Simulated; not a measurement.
**Computed properties of Sr**

Sr:
```
Sr
1.0
    0.00000     2.95975     2.95975
    2.95975     0.00000     2.95975
    2.95975     2.95975     0.00000
Sr
1
Cartesian
  0.00000   0.00000   0.00000
```

Space group Fm-3m (No. 225), fcc (Cu type); conventional cell a = 5.9195 Å, b = 5.9195 Å, c = 5.9195 Å, α = 90.00°, β = 90.00°, γ = 90.00°.

Method: DFT-PBEsol with PAW potentials. Geometry: relaxed at this level of theory. Other levels are named where they apply.

**Cell and energy**

```
Quantity              Value
---------------  ----------
Volume per atom    51.86 Å³
Density          2.81 g/cm³
```

**Electronic structure**

```
Item                                                                         Value
------------------------------------  --------------------------------------------
Electronic character                                             metallic (no gap)
Density of states at the Fermi level  0.62 states/eV per atom (mean over ±0.08 eV)
```

Measured values beside these (the calculation is for a static lattice, so differences also hold thermal and zero-point effects unless the basis says static lattice):

```tsv
quantity	measured	PBEsol	basis and source
a (Å)	6.045	5.919	static lattice; 0 K; as given in Gábor I. Csonka, John P. Perdew, Adrienn Ruzsinszky et al., Physical Review B (2009), arXiv:0903.4037
```

The PBEsol relaxation kept the symmetry of its start. Scalar-relativistic: spin–orbit coupling is off unless named, which matters more the heavier the elements.

Potentials: the earlier of the program's two PAW sets. The files were generated under PBE; for other functionals the program regenerates the frozen cores, and for LDA and PBEsol the local potential too.
